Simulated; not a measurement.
According to plane-wave PAW r²SCAN, Bi2Se3 in the trigonal phase (R-3m; Bi on 6c, Se on 3a, Se on 6c) relaxes to a = 4.165 Å, c = 30.184 Å. Bi has 6 nearest neighbours from 2.86 Å (octahedral); Se on 3a has 6 nearest neighbours from 3.09 Å (octahedral); Se on 6c has 3 nearest neighbours from 2.86 Å (trigonal pyramidal). Against the elements it lies at -0.43 eV/atom, with no fitted shifts.

The Kohn–Sham gap is 0.82 eV (direct). The valence maximum lies at Γ and the conduction minimum at Γ.

Measured, for comparison: gap (eV) 0.30 [temperature not stated; as given in Sudong Park, Byungki Ryu, Journal of the Korean Physical Society (2016), arXiv:1610.06451] against 0.82 (no spin–orbit coupling); a (Å) 4.143 [temperature not stated; as given in Xin Luo, Michael B. Sullivan, Su Ying Quek, Physical Review B (2012), arXiv:1308.1523] against 4.165; c (Å) 28.636 [temperature not stated; as given in Xin Luo, Michael B. Sullivan, Su Ying Quek, Physical Review B (2012), arXiv:1308.1523] against 30.184. The calculation is for a static lattice.

The cell was relaxed with r²SCAN under the symmetry of its start. A crystal of weakly bound layers computed without a dispersion correction: the cell and the soft elastic constants depend strongly on that. The references are the lowest solids computed at this level, not always the standard phases. Spin–orbit coupling is left out wherever it is not named.

Potentials: the later of the program's two PAW sets.
